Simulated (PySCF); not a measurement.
**cis-1,2-difluoroethene (C₂H₂F₂): electronic excitations at several levels of theory**

How much do the electronic excitations of cis-1,2-difluoroethene (C₂H₂F₂) (`F/C=C\F`) depend on the level of theory, and what does each level cost?

Computed with PySCF 2.14.0, with density-fitted response routines of our own, on a single molecule in the gas phase. Atoms count from 0, in the outputs and in this text.

**What was measured.**

From Muller, Mokrushina, Arlt, J. Chem. Eng. Data 57 (2012) 1231, supporting information: dipole moment (phase not stated) 2.42 D.

How close the calculation comes is told below.

### 1 Starting geometry

6 atoms, charge 0, multiplicity 1; geometry from: PBE0-D3(BJ)/def2-SVP.

Bonds of the start (Å): F0–C1 1.33, C1–C2 1.33, C2–F3 1.33, C1–H4 1.09, C2–H5 1.09.

### 2 Ultraviolet spectrum: HF/def2-SVPD

What the job is given:

```
{"job": {"kind": "uv", "xc": "HF", "basis": "def2-SVPD", "ip": true}, "charge": 0, "multiplicity": 1}
F      1.082682     0.728373    -1.163765
C      0.480139    -0.207886    -0.445378
C     -0.468189     0.058481     0.447691
F     -0.899632     1.284868     0.703746
H      0.819122    -1.228283    -0.639225
H     -0.951000    -0.731563     1.027653
```

Method: TDDFT HF/def2-SVPD, vertical, gas phase, core orbitals frozen in the response.

Run with:

```bash
$ OMP_NUM_THREADS=1 python probes_run.py task.json out
```

This one command runs all jobs of the session in turn.

Log:

```text
final grid: 56368 points
cycle   1  E = -275.4364370168  dE =  6.327e-01  |g| = 6.147e-01  |ddm| = 2.724e+00
cycle   2  E = -275.5038468005  dE = -6.741e-02  |g| = 3.319e-01  |ddm| = 7.389e-01
cycle   3  E = -275.5232744009  dE = -1.943e-02  |g| = 6.382e-02  |ddm| = 3.241e-01
cycle   4  E = -275.5242617194  dE = -9.873e-04  |g| = 1.431e-02  |ddm| = 1.032e-01
cycle   5  E = -275.5243367629  dE = -7.504e-05  |g| = 3.024e-03  |ddm| = 3.509e-02
cycle   6  E = -275.5243420266  dE = -5.264e-06  |g| = 9.305e-04  |ddm| = 9.352e-03
cycle   7  E = -275.5243425498  dE = -5.232e-07  |g| = 1.869e-04  |ddm| = 2.399e-03
cycle   8  E = -275.5243425715  dE = -2.174e-08  |g| = 2.968e-05  |ddm| = 4.829e-04
cycle   9  E = -275.5243425720  dE = -4.634e-10  |g| = 5.820e-06  |ddm| = 8.355e-05
converged SCF energy = -275.5243425720

Static polarisability (au): isotropic 26.394, principal 20.012 24.319 34.851

Singlet excitations
state   eV       nm        f      main configurations
  1   7.3178    169.4   0.04317   H->L 0.73, H->L+9 0.10
  2   8.1583    152.0   0.44588   H->L+2 0.94
  3   8.6311    143.6   0.00367   H->L+3 0.62, H->L 0.15, H->L+5 0.11
  4   9.1909    134.9   0.00000   H->L+1 0.93
  5  10.0789    123.0   0.06606   H->L+5 0.29, H->L+7 0.25, H->L+3 0.18
  6  10.6685    116.2   0.00000   H-1->L+2 0.46, H->L+4 0.34
  7  10.7395    115.4   0.02530   H->L+6 0.93
  8  10.9218    113.5   0.00000   H->L+4 0.44, H-1->L+2 0.40
  9  11.6224    106.7   0.04936   H->L+5 0.45, H->L+7 0.36, H->L+9 0.09
 10  12.0882    102.6   0.05290   H->L+7 0.29, H->L+9 0.25, H->L+13 0.15

Triplet excitations (Tamm-Dancoff, eV): 3.8874 6.7938 8.2888 9.0481
Vertical ionisation energy (delta-SCF) = 9.4367 eV
```

Wall time 1.5 s (1 thread of Intel Xeon Platinum 8375C at 2.90GHz, shared host); peak memory 0.33 GiB.

Frontier orbitals and where they lie:

| orbital | eV | atoms |
| --- | --- | --- |
| HOMO−3 | -19.03 | F0 46 %, F3 45 %, C1 4 % |
| HOMO−2 | -16.88 | F0 24 %, F3 24 %, C1 15 % |
| HOMO−1 | -15.81 | F3 22 %, F0 22 %, C2 19 % |
| HOMO | -10.66 | C2 36 %, C1 36 %, F0 11 % |
| LUMO | 2.52 | C1 33 %, C2 33 %, H4 11 % |
| LUMO+1 | 3.29 | F3 17 %, F0 17 %, C2 16 % |
| LUMO+2 | 4.14 | C1 31 %, C2 31 %, H4 10 % |

With each of the 10 states as a Gaussian band of 0.4 eV half-width at 1/e, the curve within the window shown has maxima at 152 nm (ε 18,000), 123 nm (ε 2,700), 104 nm (ε 2,900) L/(mol cm). Beyond the last state computed it falls off for lack of states. The curve at chosen wavelengths:

nm, ε (L/mol/cm) and a bar:
```
      100       1272 ##
      103       2809 #####
      107       2409 ####
      110       1107 ##
      113        901 #
      117       1417 ##
      120       2182 ####
      124       2583 ####
      127       1398 ##
      130        411 #
      134         60 
      137        188 
      140       1011 ##
      144       5333 #########
      147      11514 ####################
      150      16970 ##############################
      154      16780 ##############################
      157      11852 #####################
      160       6768 ############
      164       3099 #####
      167       2238 ####
      171       1795 ###
      174       1398 ##
      177        940 ##
      181        437 #
      184        210
```

Ground-state properties from the same run:

| property | computed | measured |
| --- | --- | --- |
| dipole moment (D) | 2.62 | 2.42 |
| polarisability (Å³) | 3.91 | – |
| HOMO–LUMO gap (eV) | 13.18 | – |
| −ε(HOMO) (eV) | 10.66 | – |

Measured: unstated (gas or solution; conformer average); Muller, Mokrushina, Arlt, J. Chem. Eng. Data 57 (2012) 1231, supporting information.

### 3 Excited states and response: LDA/def2-SVPD

Same as in step 2 but for these lines:

```diff
@@ -1,2 +1,2 @@
-{"job": {"kind": "uv", "xc": "HF", "basis": "def2-SVPD", "ip": true}, "charge": 0, "multiplicity": 1}
+{"job": {"kind": "uv", "xc": "LDA", "basis": "def2-SVPD", "ip": true}, "charge": 0, "multiplicity": 1}
 F      1.082682     0.728373    -1.163765
```

Method: TDDFT LDA/def2-SVPD, vertical, gas phase, core orbitals frozen in the response.

Log:

```text
coarse grid: 5584 points
cycle   1  E = -274.8416707950  dE =  4.285e-01  |g| = 3.981e-01  |ddm| = 3.005e+00
cycle   2  E = -274.7868780373  dE =  5.479e-02  |g| = 7.225e-01  |ddm| = 9.379e-01
cycle   3  E = -274.8676776619  dE = -8.080e-02  |g| = 1.089e-01  |ddm| = 5.608e-01
cycle   4  E = -274.8699505528  dE = -2.273e-03  |g| = 2.518e-02  |ddm| = 1.310e-01
cycle   5  E = -274.8700995524  dE = -1.490e-04  |g| = 4.947e-03  |ddm| = 3.081e-02
cycle   6  E = -274.8701051716  dE = -5.619e-06  |g| = 3.781e-04  |ddm| = 6.799e-03
final grid: 56368 points
cycle   7  E = -274.8925680773  dE = -2.434e-05  |g| = 2.893e-03  |ddm| = 4.191e-02
cycle   8  E = -274.8925638686  dE =  4.209e-06  |g| = 5.699e-03  |ddm| = 6.413e-03
cycle   9  E = -274.8925695421  dE = -5.674e-06  |g| = 5.883e-04  |ddm| = 4.391e-03
cycle  10  E = -274.8925696057  dE = -6.361e-08  |g| = 2.960e-04  |ddm| = 8.277e-04
cycle  11  E = -274.8925696237  dE = -1.797e-08  |g| = 1.354e-04  |ddm| = 3.884e-04
cycle  12  E = -274.8925696282  dE = -4.516e-09  |g| = 1.352e-05  |ddm| = 1.352e-04
cycle  13  E = -274.8925696282  dE = -4.354e-11  |g| = 1.422e-06  |ddm| = 2.101e-05
converged SCF energy = -274.8925696282

Static polarisability (au): isotropic 28.812, principal 21.441 28.153 36.843

Singlet excitations
state   eV       nm        f      main configurations
  1   6.2778    197.5   0.01970   H->L+1 0.99
  2   7.3800    168.0   0.00372   H->L+2 0.99
  3   7.5548    164.1   0.30421   H->L 0.93
  4   7.8031    158.9   0.00000   H->L+3 0.99
  5   8.2158    150.9   0.00000   H-1->L 1.00
  6   8.8681    139.8   0.00634   H-1->L+1 0.99
  7   8.8688    139.8   0.01577   H->L+5 0.91, H-2->L 0.09
  8   8.9360    138.7   0.00000   H->L+4 0.99
  9   9.1264    135.9   0.00820   H-2->L 0.89, H->L+5 0.09
 10   9.4708    130.9   0.02280   H->L+6 0.95

Triplet excitations (Tamm-Dancoff, eV): 4.7664 5.9771 7.1642 7.7327
Vertical ionisation energy (delta-SCF) = 10.4854 eV
```

It took 5.4 s on 1 thread of Intel Xeon Platinum 8375C at 2.90GHz, shared host; peak memory 0.33 GiB.

In short: HOMO -6.54 eV, LUMO -1.03 eV; lowest singlet 6.28 eV.

### 4 Excited states and response: PBE/def2-SVPD

Same as in step 3 but for these lines:

```diff
@@ -1,2 +1,2 @@
-{"job": {"kind": "uv", "xc": "LDA", "basis": "def2-SVPD", "ip": true}, "charge": 0, "multiplicity": 1}
+{"job": {"kind": "uv", "xc": "PBE", "basis": "def2-SVPD", "ip": true}, "charge": 0, "multiplicity": 1}
 F      1.082682     0.728373    -1.163765
```

Method: TDDFT PBE/def2-SVPD, vertical, gas phase, core orbitals frozen in the response.

Log:

```text
coarse grid: 5584 points
cycle   1  E = -276.4965725542  dE =  4.414e-01  |g| = 4.332e-01  |ddm| = 2.964e+00
cycle   2  E = -276.4256825969  dE =  7.089e-02  |g| = 8.002e-01  |ddm| = 9.436e-01
cycle   3  E = -276.5266053174  dE = -1.009e-01  |g| = 1.074e-01  |ddm| = 6.064e-01
cycle   4  E = -276.5289218239  dE = -2.317e-03  |g| = 2.353e-02  |ddm| = 1.324e-01
cycle   5  E = -276.5290547575  dE = -1.329e-04  |g| = 4.906e-03  |ddm| = 2.862e-02
cycle   6  E = -276.5290603578  dE = -5.600e-06  |g| = 3.763e-04  |ddm| = 6.787e-03
final grid: 56368 points
cycle   7  E = -276.5787522416  dE = -1.445e-05  |g| = 9.918e-03  |ddm| = 5.893e-02
cycle   8  E = -276.5787004458  dE =  5.180e-05  |g| = 1.976e-02  |ddm| = 2.224e-02
cycle   9  E = -276.5787714400  dE = -7.099e-05  |g| = 1.829e-03  |ddm| = 1.494e-02
cycle  10  E = -276.5787721919  dE = -7.519e-07  |g| = 2.578e-04  |ddm| = 1.835e-03
cycle  11  E = -276.5787721926  dE = -7.216e-10  |g| = 2.413e-04  |ddm| = 4.743e-04
cycle  12  E = -276.5787722078  dE = -1.520e-08  |g| = 9.515e-06  |ddm| = 2.408e-04
cycle  13  E = -276.5787722078  dE = -1.933e-11  |g| = 1.320e-06  |ddm| = 1.268e-05
converged SCF energy = -276.5787722078

Static polarisability (au): isotropic 28.716, principal 21.206 28.105 36.838

Singlet excitations
state   eV       nm        f      main configurations
  1   6.1714    200.9   0.01782   H->L+1 0.99
  2   7.3025    169.8   0.00217   H->L+2 0.99
  3   7.5419    164.4   0.00000   H->L+3 1.00
  4   7.5590    164.0   0.30456   H->L 0.93
  5   8.2933    149.5   0.00000   H-1->L 1.00
  6   8.6702    143.0   0.00000   H->L+4 0.99
  7   8.7275    142.1   0.01322   H->L+5 0.98
  8   8.8209    140.6   0.00748   H-1->L+1 0.98
  9   9.1771    135.1   0.00238   H-2->L 0.95
 10   9.2712    133.7   0.02131   H->L+6 0.96

Triplet excitations (Tamm-Dancoff, eV): 4.5424 5.8484 7.0267 7.4476
Vertical ionisation energy (delta-SCF) = 10.1980 eV
```

Wall time 8.3 s (1 thread of Intel Xeon Platinum 8375C at 2.90GHz, shared host); peak memory 0.38 GiB.

In short: HOMO -6.34 eV, LUMO -0.78 eV; lowest singlet 6.17 eV.

### 5 TDDFT and polarisability: B3LYP/def2-SVPD

Same as in step 4 but for these lines:

```diff
@@ -1,2 +1,2 @@
-{"job": {"kind": "uv", "xc": "PBE", "basis": "def2-SVPD", "ip": true}, "charge": 0, "multiplicity": 1}
+{"job": {"kind": "uv", "xc": "B3LYP", "basis": "def2-SVPD", "ip": true}, "charge": 0, "multiplicity": 1}
 F      1.082682     0.728373    -1.163765
```

Method: TDDFT B3LYP/def2-SVPD, vertical, gas phase, core orbitals frozen in the response.

Log:

```text
coarse grid: 5584 points
cycle   1  E = -276.7873908499  dE =  4.755e-01  |g| = 4.788e-01  |ddm| = 2.918e+00
cycle   2  E = -276.7347921444  dE =  5.260e-02  |g| = 7.536e-01  |ddm| = 9.208e-01
cycle   3  E = -276.8245550650  dE = -8.976e-02  |g| = 6.134e-02  |ddm| = 5.453e-01
cycle   4  E = -276.8252286160  dE = -6.736e-04  |g| = 7.451e-03  |ddm| = 6.528e-02
cycle   5  E = -276.8252404204  dE = -1.180e-05  |g| = 3.602e-03  |ddm| = 1.480e-02
cycle   6  E = -276.8252435082  dE = -3.088e-06  |g| = 2.226e-04  |ddm| = 3.648e-03
final grid: 56368 points
cycle   7  E = -276.8635366895  dE = -1.707e-05  |g| = 4.346e-03  |ddm| = 4.699e-02
cycle   8  E = -276.8635319143  dE =  4.775e-06  |g| = 6.925e-03  |ddm| = 7.965e-03
cycle   9  E = -276.8635401149  dE = -8.201e-06  |g| = 4.236e-04  |ddm| = 4.811e-03
cycle  10  E = -276.8635401546  dE = -3.969e-08  |g| = 7.528e-05  |ddm| = 4.810e-04
cycle  11  E = -276.8635401558  dE = -1.167e-09  |g| = 2.262e-05  |ddm| = 9.987e-05
cycle  12  E = -276.8635401558  dE = -4.189e-11  |g| = 1.810e-05  |ddm| = 3.785e-05
converged SCF energy = -276.8635401558

Static polarisability (au): isotropic 27.951, principal 20.724 26.993 36.135

Singlet excitations
state   eV       nm        f      main configurations
  1   6.4485    192.3   0.02211   H->L+1 0.98
  2   7.5975    163.2   0.00220   H->L+2 0.98
  3   7.7220    160.6   0.34073   H->L 0.95
  4   7.9280    156.4   0.00000   H->L+3 1.00
  5   8.9082    139.2   0.00000   H-1->L 0.97
  6   9.0700    136.7   0.02201   H->L+5 0.96
  7   9.1140    136.0   0.00000   H->L+4 0.96
  8   9.5943    129.2   0.00410   H->L+6 0.67, H-1->L+1 0.32
  9   9.7021    127.8   0.02481   H-1->L+1 0.64, H->L+6 0.31
 10   9.9862    124.2   0.00001   H-2->L 0.87, H->L+7 0.11

Triplet excitations (Tamm-Dancoff, eV): 4.4908 6.1282 7.3328 7.8360
Vertical ionisation energy (delta-SCF) = 10.3957 eV
```

It took 6.9 s on 1 thread of Intel Xeon Platinum 8375C at 2.90GHz, shared host; peak memory 0.44 GiB.

Key values: HOMO -7.47 eV, LUMO -0.05 eV; lowest singlet 6.45 eV.

### 6 Ultraviolet spectrum: PBE0/def2-SVPD

Same as in step 5 but for these lines:

```diff
@@ -1,2 +1,2 @@
-{"job": {"kind": "uv", "xc": "B3LYP", "basis": "def2-SVPD", "ip": true}, "charge": 0, "multiplicity": 1}
+{"job": {"kind": "uv", "xc": "PBE0", "basis": "def2-SVPD", "ip": true}, "charge": 0, "multiplicity": 1}
 F      1.082682     0.728373    -1.163765
```

Level: TDDFT PBE0/def2-SVPD, vertical, gas phase, core orbitals frozen in the response.

Log:

```text
coarse grid: 5584 points
cycle   1  E = -276.5064578567  dE =  4.845e-01  |g| = 4.551e-01  |ddm| = 2.827e+00
cycle   2  E = -276.4718594093  dE =  3.460e-02  |g| = 6.558e-01  |ddm| = 8.436e-01
cycle   3  E = -276.5409406448  dE = -6.908e-02  |g| = 5.602e-02  |ddm| = 4.978e-01
cycle   4  E = -276.5414812492  dE = -5.406e-04  |g| = 4.653e-03  |ddm| = 5.348e-02
cycle   5  E = -276.5414859385  dE = -4.689e-06  |g| = 1.871e-03  |ddm| = 1.128e-02
final grid: 56368 points
cycle   6  E = -276.5783369701  dE = -1.439e-05  |g| = 3.746e-03  |ddm| = 4.049e-02
cycle   7  E = -276.5783342622  dE =  2.708e-06  |g| = 5.564e-03  |ddm| = 6.928e-03
cycle   8  E = -276.5783395657  dE = -5.304e-06  |g| = 3.150e-04  |ddm| = 3.947e-03
cycle   9  E = -276.5783395864  dE = -2.074e-08  |g| = 8.631e-05  |ddm| = 4.000e-04
cycle  10  E = -276.5783395880  dE = -1.622e-09  |g| = 1.271e-05  |ddm| = 9.775e-05
cycle  11  E = -276.5783395881  dE = -9.720e-12  |g| = 1.024e-05  |ddm| = 2.210e-05
converged SCF energy = -276.5783395881

Static polarisability (au): isotropic 27.663, principal 20.642 26.611 35.735

Singlet excitations
state   eV       nm        f      main configurations
  1   6.6472    186.5   0.02314   H->L+1 0.97
  2   7.8300    158.3   0.00860   H->L+2 0.95
  3   7.8349    158.2   0.34209   H->L 0.94
  4   8.2261    150.7   0.00000   H->L+3 0.99
  5   9.0460    137.1   0.00000   H-1->L 0.98
  6   9.2724    133.7   0.02583   H->L+5 0.94
  7   9.4287    131.5   0.00000   H->L+4 0.97
  8   9.8548    125.8   0.00289   H->L+6 0.56, H-1->L+1 0.42
  9   9.9558    124.5   0.02793   H-1->L+1 0.52, H->L+6 0.42
 10  10.2154    121.4   0.00029   H-2->L 0.87, H->L+7 0.10

Triplet excitations (Tamm-Dancoff, eV): 4.4331 6.2535 7.5498 8.1148
Vertical ionisation energy (delta-SCF) = 10.3389 eV
```

It took 7.2 s on 1 thread of Intel Xeon Platinum 8375C at 2.90GHz, shared host; peak memory 0.44 GiB.

This run: HOMO -7.68 eV, LUMO 0.25 eV; lowest singlet 6.65 eV.

### 7 Excited states and response: BHandHLYP/def2-SVPD

Same as in step 6 but for these lines:

```diff
@@ -1,2 +1,2 @@
-{"job": {"kind": "uv", "xc": "PBE0", "basis": "def2-SVPD", "ip": true}, "charge": 0, "multiplicity": 1}
+{"job": {"kind": "uv", "xc": "BHandHLYP", "basis": "def2-SVPD", "ip": true}, "charge": 0, "multiplicity": 1}
 F      1.082682     0.728373    -1.163765
```

Level: TDDFT BHandHLYP/def2-SVPD, vertical, gas phase, core orbitals frozen in the response.

Log:

```text
coarse grid: 5584 points
cycle   1  E = -276.6582767053  dE =  5.335e-01  |g| = 5.193e-01  |ddm| = 2.775e+00
cycle   2  E = -276.6567390212  dE =  1.538e-03  |g| = 5.620e-01  |ddm| = 8.241e-01
cycle   3  E = -276.7080859338  dE = -5.135e-02  |g| = 5.148e-02  |ddm| = 4.274e-01
cycle   4  E = -276.7085221170  dE = -4.362e-04  |g| = 9.080e-03  |ddm| = 4.647e-02
cycle   5  E = -276.7085421532  dE = -2.004e-05  |g| = 2.629e-03  |ddm| = 1.576e-02
cycle   6  E = -276.7085440315  dE = -1.878e-06  |g| = 3.472e-04  |ddm| = 3.806e-03
final grid: 56368 points
cycle   7  E = -276.7339055254  dE = -8.489e-06  |g| = 2.173e-03  |ddm| = 3.316e-02
cycle   8  E = -276.7339053955  dE =  1.299e-07  |g| = 2.436e-03  |ddm| = 3.982e-03
cycle   9  E = -276.7339063619  dE = -9.663e-07  |g| = 1.136e-04  |ddm| = 1.634e-03
cycle  10  E = -276.7339063646  dE = -2.694e-09  |g| = 5.056e-05  |ddm| = 1.714e-04
cycle  11  E = -276.7339063652  dE = -6.448e-10  |g| = 5.370e-06  |ddm| = 5.956e-05
converged SCF energy = -276.7339063652

Static polarisability (au): isotropic 27.031, principal 20.191 25.631 35.270

Singlet excitations
state   eV       nm        f      main configurations
  1   6.8467    181.1   0.02815   H->L 0.88
  2   7.9547    155.9   0.38376   H->L+1 0.97
  3   8.0613    153.8   0.00302   H->L+3 0.88
  4   8.5242    145.4   0.00000   H->L+2 0.98
  5   9.5482    129.9   0.03620   H->L+5 0.77
  6   9.6978    127.8   0.00000   H-1->L+1 0.79, H->L+4 0.16
  7   9.8534    125.8   0.00000   H->L+4 0.77, H-1->L+1 0.17
  8  10.1507    122.1   0.01872   H->L+6 0.97
  9  10.7503    115.3   0.00974   H-1->L 0.78, H-1->L+3 0.12
 10  10.8390    114.4   0.03886   H->L+7 0.69, H->L+5 0.12, H-2->L+1 0.10

Triplet excitations (Tamm-Dancoff, eV): 4.3497 6.4683 7.7942 8.4177
Vertical ionisation energy (delta-SCF) = 10.3565 eV
```

Wall time 7.4 s (1 thread of Intel Xeon Platinum 8375C at 2.90GHz, shared host); peak memory 0.44 GiB.

Key values: HOMO -8.91 eV, LUMO 1.03 eV; lowest singlet 6.85 eV.

### 8 TDDFT and polarisability: CAM-B3LYP/def2-SVPD

Same as in step 7 but for these lines:

```diff
@@ -1,2 +1,2 @@
-{"job": {"kind": "uv", "xc": "BHandHLYP", "basis": "def2-SVPD", "ip": true}, "charge": 0, "multiplicity": 1}
+{"job": {"kind": "uv", "xc": "CAM-B3LYP", "basis": "def2-SVPD", "ip": true}, "charge": 0, "multiplicity": 1}
 F      1.082682     0.728373    -1.163765
```

With the program's defaults for keys left out, this is: TDDFT CAM-B3LYP/def2-SVPD, vertical, gas phase, core orbitals frozen in the response.

Log:

```text
coarse grid: 5584 points
cycle   1  E = -276.6845726841  dE =  5.221e-01  |g| = 5.268e-01  |ddm| = 2.834e+00
cycle   2  E = -276.6663201884  dE =  1.825e-02  |g| = 6.600e-01  |ddm| = 8.886e-01
cycle   3  E = -276.7345465528  dE = -6.823e-02  |g| = 5.156e-02  |ddm| = 4.594e-01
cycle   4  E = -276.7349587295  dE = -4.122e-04  |g| = 7.845e-03  |ddm| = 4.383e-02
cycle   5  E = -276.7349738302  dE = -1.510e-05  |g| = 2.850e-03  |ddm| = 1.886e-02
cycle   6  E = -276.7349759526  dE = -2.122e-06  |g| = 2.948e-04  |ddm| = 4.027e-03
final grid: 56368 points
cycle   7  E = -276.7740077339  dE = -1.516e-05  |g| = 3.237e-03  |ddm| = 3.345e-02
cycle   8  E = -276.7740067587  dE =  9.751e-07  |g| = 4.162e-03  |ddm| = 5.340e-03
cycle   9  E = -276.7740094888  dE = -2.730e-06  |g| = 1.492e-04  |ddm| = 2.578e-03
cycle  10  E = -276.7740094930  dE = -4.181e-09  |g| = 6.862e-05  |ddm| = 2.372e-04
cycle  11  E = -276.7740094941  dE = -1.167e-09  |g| = 6.060e-06  |ddm| = 8.416e-05
cycle  12  E = -276.7740094941  dE = -1.455e-11  |g| = 1.196e-06  |ddm| = 1.173e-05
converged SCF energy = -276.7740094941

Static polarisability (au): isotropic 27.739, principal 20.572 26.611 36.033

Singlet excitations
state   eV       nm        f      main configurations
  1   6.6326    186.9   0.02316   H->L 0.90
  2   7.7815    159.3   0.35644   H->L+1 0.96
  3   7.8454    158.0   0.00381   H->L+3 0.90
  4   8.3155    149.1   0.00000   H->L+2 0.98
  5   9.1574    135.4   0.00000   H-1->L+1 0.97
  6   9.3117    133.1   0.02510   H->L+5 0.82
  7   9.5721    129.5   0.00000   H->L+4 0.93
  8   9.8758    125.5   0.01134   H->L+6 0.85, H-1->L 0.12
  9  10.0362    123.5   0.01610   H-1->L 0.71, H->L+6 0.13, H-1->L+3 0.10
 10  10.3701    119.6   0.00009   H-2->L+1 0.79, H->L+7 0.14

Triplet excitations (Tamm-Dancoff, eV): 4.4169 6.2719 7.5892 8.2192
Vertical ionisation energy (delta-SCF) = 10.4422 eV
```

It took 8.1 s on 1 thread of Intel Xeon Platinum 8375C at 2.90GHz, shared host; peak memory 0.45 GiB.

This run: HOMO -9.10 eV, LUMO 1.17 eV; lowest singlet 6.63 eV.

### 9 TDDFT and polarisability: wB97X-D/def2-SVPD

Same as in step 8 but for these lines:

```diff
@@ -1,2 +1,2 @@
-{"job": {"kind": "uv", "xc": "CAM-B3LYP", "basis": "def2-SVPD", "ip": true}, "charge": 0, "multiplicity": 1}
+{"job": {"kind": "uv", "xc": "wB97X-D", "basis": "def2-SVPD", "ip": true}, "charge": 0, "multiplicity": 1}
 F      1.082682     0.728373    -1.163765
```

Method: TDDFT wB97X-D/def2-SVPD, vertical, gas phase, core orbitals frozen in the response.

Log:

```text
coarse grid: 5584 points
cycle   1  E = -276.6851018273  dE =  5.235e-01  |g| = 5.417e-01  |ddm| = 2.754e+00
cycle   2  E = -276.6806185062  dE =  4.483e-03  |g| = 6.152e-01  |ddm| = 8.810e-01
cycle   3  E = -276.7399051924  dE = -5.929e-02  |g| = 5.055e-02  |ddm| = 4.449e-01
cycle   4  E = -276.7403198688  dE = -4.147e-04  |g| = 8.305e-03  |ddm| = 5.282e-02
cycle   5  E = -276.7403421235  dE = -2.225e-05  |g| = 2.524e-03  |ddm| = 2.244e-02
cycle   6  E = -276.7403439384  dE = -1.815e-06  |g| = 4.204e-04  |ddm| = 4.241e-03
final grid: 56368 points
cycle   7  E = -276.7766916530  dE = -6.947e-05  |g| = 6.580e-03  |ddm| = 1.231e-01
cycle   8  E = -276.7766911049  dE =  5.480e-07  |g| = 7.630e-03  |ddm| = 1.608e-02
cycle   9  E = -276.7766996337  dE = -8.529e-06  |g| = 3.918e-04  |ddm| = 4.731e-03
cycle  10  E = -276.7766996817  dE = -4.802e-08  |g| = 2.256e-04  |ddm| = 1.427e-03
cycle  11  E = -276.7766996944  dE = -1.273e-08  |g| = 3.065e-05  |ddm| = 3.810e-04
cycle  12  E = -276.7766996947  dE = -3.124e-10  |g| = 1.644e-05  |ddm| = 6.825e-05
converged SCF energy = -276.7766996947

Static polarisability (au): isotropic 27.803, principal 20.996 26.567 35.846

Singlet excitations
state   eV       nm        f      main configurations
  1   6.8720    180.4   0.02889   H->L+1 0.88
  2   7.8476    158.0   0.36106   H->L 0.96
  3   8.0691    153.7   0.00666   H->L+3 0.88
  4   8.6545    143.3   0.00000   H->L+2 0.97
  5   9.1851    135.0   0.00000   H-1->L 0.98
  6   9.4813    130.8   0.03564   H->L+5 0.80, H->L+7 0.10
  7   9.8852    125.4   0.00000   H->L+4 0.91
  8  10.1598    122.0   0.01207   H->L+6 0.73, H-1->L+1 0.21
  9  10.2647    120.8   0.02431   H-1->L+1 0.60, H->L+6 0.23, H-1->L+3 0.11
 10  10.4496    118.6   0.00385   H-2->L 0.92

Triplet excitations (Tamm-Dancoff, eV): 4.5772 6.5691 7.9143 8.5766
Vertical ionisation energy (delta-SCF) = 10.3634 eV
```

Wall time 7.2 s (1 thread of Intel Xeon Platinum 8375C at 2.90GHz, shared host); peak memory 0.45 GiB.

This run: HOMO -9.58 eV, LUMO 2.13 eV; lowest singlet 6.87 eV.

(Part 1 of 2 ends here.)
